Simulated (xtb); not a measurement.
xtb input (GFN1-xTB):

```bash
xtb mol.xyz --gfn 1 --sp --chrg -1 --uhf 0
```
mol.xyz:
```
8

C      1.22575544     0.17309225     0.00894148
C     -0.03107836     0.64387051    -0.00922939
H      1.47813325    -0.91357007     0.02636841
H      2.10642756     0.82312597     0.00806544
C     -1.09160938    -0.43922734    -0.00400391
H     -0.69725428    -1.48823368     0.01421419
H     -1.76093960    -0.33173915     0.86187210
H     -1.74477312    -0.35599558    -0.88476921
```

Output:

```
           -------------------------------------------------
          |                Calculation Setup                |
           -------------------------------------------------

           -------------------------------------------------
          |                 G F N 1 - x T B                 |
           -------------------------------------------------

        Reference                      10.1021/acs.jctc.7b00118
      * Hamiltonian:
        H0-scaling (s, p, d)           1.850000    2.250000    2.000000
        zeta-weighting                 0.000000
      * Dispersion:
        s8                             2.400000
        a1                             0.630000
        a2                             5.000000
        s9                             0.000000
      * Repulsion:
        kExp                           1.500000
        rExp                           1.000000
      * Coulomb:
        alpha                          2.000000
        third order                    atomic
        anisotropic                    false
      * Halogen bond correction:
        rad-scale                      1.300000
        damping                        0.440000

          ...................................................
          :                      SETUP                      :
          :.................................................:
          :  # basis functions                  22          :
          :  # atomic orbitals                  22          :
          :  # shells                           16          :
          :  # electrons                        18          :
          :  # halogen bonds                     0          :
          :  max. iterations                   250          :
          :  Hamiltonian                  GFN1-xTB          :
          :  restarted?                      false          :
          :  GBSA solvation                  false          :
          :  PC potential                    false          :
          :  electronic temp.          300.0000000     K    :
          :  accuracy                    1.0000000          :
          :  -> integral cutoff          0.2500000E+02      :
          :  -> integral neglect         0.1000000E-07      :
          :  -> SCF convergence          0.1000000E-05 Eh   :
          :  -> wf. convergence          0.2000000E-04 e    :
          :  Broyden damping             0.4000000          :
          :  net charge                         -1          :
          :  unpaired electrons                  0          :
          ...................................................

 iter      E             dE          RMSdq      gap      omega  full diag
   1     -9.2478973 -0.924790E+01  0.868E+00    3.80       0.0  T
   2     -9.2551124 -0.721503E-02  0.520E+00    3.80       1.0  T
   3     -9.2558075 -0.695158E-03  0.745E-01    3.72       1.0  T
   4     -9.2565509 -0.743342E-03  0.308E-01    3.76       1.0  T
   5     -9.2567280 -0.177179E-03  0.227E-02    3.75       1.6  T
   6     -9.2567288 -0.780104E-06  0.156E-03    3.75      22.7  T
   7     -9.2567288 -0.363672E-08  0.500E-04    3.75      70.8  T
   8     -9.2567288 -0.468184E-09  0.652E-05    3.75     542.0  T
   9     -9.2567288 -0.456701E-11  0.302E-05    3.75    1172.5  T

   *** convergence criteria satisfied after 9 iterations ***

         #    Occupation            Energy/Eh            Energy/eV
      -------------------------------------------------------------
         1        2.0000           -0.3911002             -10.6424
       ...           ...                  ...                  ...
         3        2.0000           -0.2965700              -8.0701
         4        2.0000           -0.2877587              -7.8303
         5        2.0000           -0.2846129              -7.7447
         6        2.0000           -0.2602794              -7.0826
         7        2.0000           -0.2131119              -5.7991
         8        2.0000           -0.1443820              -3.9288
         9        2.0000           -0.0860911              -2.3427 (HOMO)
        10                          0.0517413               1.4080 (LUMO)
        11                          0.0969596               2.6384
        12                          0.1331648               3.6236
        13                          0.1564640               4.2576
        14                          0.1572189               4.2781
       ...                                ...                  ...
        22                          0.8207308              22.3332
      -------------------------------------------------------------
                  HL-Gap            0.1378325 Eh            3.7506 eV
             Fermi-level           -0.0171749 Eh           -0.4674 eV

 SCC (total)                   0 d,  0 h,  0 min,  0.003 sec
 SCC setup                      ...        0 min,  0.000 sec (  1.923%)
 Dispersion                     ...        0 min,  0.000 sec (  1.040%)
 classical contributions        ...        0 min,  0.000 sec (  0.478%)
 integral evaluation            ...        0 min,  0.001 sec ( 23.931%)
 iterations                     ...        0 min,  0.001 sec ( 27.479%)
 molecular gradient             ...        0 min,  0.001 sec ( 42.620%)
 printout                       ...        0 min,  0.000 sec (  2.333%)

         :::::::::::::::::::::::::::::::::::::::::::::::::::::
         ::                     SUMMARY                     ::
         :::::::::::::::::::::::::::::::::::::::::::::::::::::
         :: total energy              -9.127811105002 Eh    ::
         :: gradient norm              0.016221249901 Eh/a0 ::
         :: HOMO-LUMO gap              3.750612542832 eV    ::
         ::.................................................::
         :: SCC energy                -9.256728831157 Eh    ::
         :: -> electrostatic           0.135259854600 Eh    ::
         :: repulsion energy           0.130612046000 Eh    ::
         :: dispersion energy         -0.001694319845 Eh    ::
         :: halogen bond corr.         0.000000000000 Eh    ::
         :: add. restraining           0.000000000000 Eh    ::
         :: total charge              -1.000000000000 e     ::
         :::::::::::::::::::::::::::::::::::::::::::::::::::::

           -------------------------------------------------
          |                Property Printout                |
           -------------------------------------------------

    * Orbital Energies and Occupations

         #    Occupation            Energy/Eh            Energy/eV
      -------------------------------------------------------------
         1        2.0000           -0.3911002             -10.6424
         2        2.0000           -0.3521613              -9.5828
         3        2.0000           -0.2965700              -8.0701
         4        2.0000           -0.2877587              -7.8303
         5        2.0000           -0.2846129              -7.7447
         6        2.0000           -0.2602794              -7.0826
         7        2.0000           -0.2131119              -5.7991
         8        2.0000           -0.1443820              -3.9288
         9        2.0000           -0.0860911              -2.3427 (HOMO)
        10                          0.0517413               1.4080 (LUMO)
        11                          0.0969596               2.6384
        12                          0.1331648               3.6236
        13                          0.1564640               4.2576
        14                          0.1572189               4.2781
        15                          0.1929943               5.2516
        16                          0.3776948              10.2776
        17                          0.4527616              12.3203
Note: The following floating-point exceptions are signalling: IEEE_DENORMAL
normal termination of xtb
        18                          0.4768260              12.9751
        19                          0.5403667              14.7041
        20                          0.6148350              16.7305
       ...                                ...                  ...
        22                          0.8207308              22.3332
      -------------------------------------------------------------
                  HL-Gap            0.1378325 Eh            3.7506 eV
             Fermi-level           -0.0171749 Eh           -0.4674 eV

  Mulliken/CM5 charges         n(s)   n(p)   n(d)
     1C    -0.11259 -0.20657   1.016  3.097  0.000
     2C    -0.50873 -0.52500   1.343  3.166  0.000
     3H    -0.08821 -0.03897   1.088  0.000  0.000
     4H    -0.09209 -0.04120   1.092  0.000  0.000
     5C    -0.01696 -0.15576   0.993  3.024  0.000
     6H    -0.05717 -0.00877   1.057  0.000  0.000
     7H    -0.06213 -0.01187   1.062  0.000  0.000
     8H    -0.06213 -0.01187   1.062  0.000  0.000

Wiberg/Mayer (AO) data.
largest (>0.10) Wiberg bond orders for each atom

 ---------------------------------------------------------------------------
     #   Z sym  total        # sym  WBO       # sym  WBO       # sym  WBO
 ---------------------------------------------------------------------------
     1   6 C    3.952 --     2 C    1.977     4 H    0.976     3 H    0.950
     2   6 C    3.144 --     1 C    1.977     5 C    1.020
     3   1 H    1.007 --     1 C    0.950
     4   1 H    1.043 --     1 C    0.976
     5   6 C    3.968 --     2 C    1.020     8 H    0.978     7 H    0.978
                             6 H    0.965
     6   1 H    1.016 --     5 C    0.965
     7   1 H    1.049 --     5 C    0.978
     8   1 H    1.049 --     5 C    0.978
 ---------------------------------------------------------------------------

Topologies differ in total number of bonds
Writing topology from bond orders to xtbtopo.mol

 dipole moment from electron density (au)
     X       Y       Z
  -0.2206  -1.1835   0.0144  total (Debye):    3.060

           -------------------------------------------------
          | TOTAL ENERGY               -9.127811105002 Eh   |
          | GRADIENT NORM               0.016221249901 Eh/α |
          | HOMO-LUMO GAP               3.750612542832 eV   |
           -------------------------------------------------

------------------------------------------------------------------------
------------------------------------------------------------------------
 total:
 SCF:
```

It need not be the lowest isomer of its formula. Whether it binds its extra electron was not tested at this geometry.
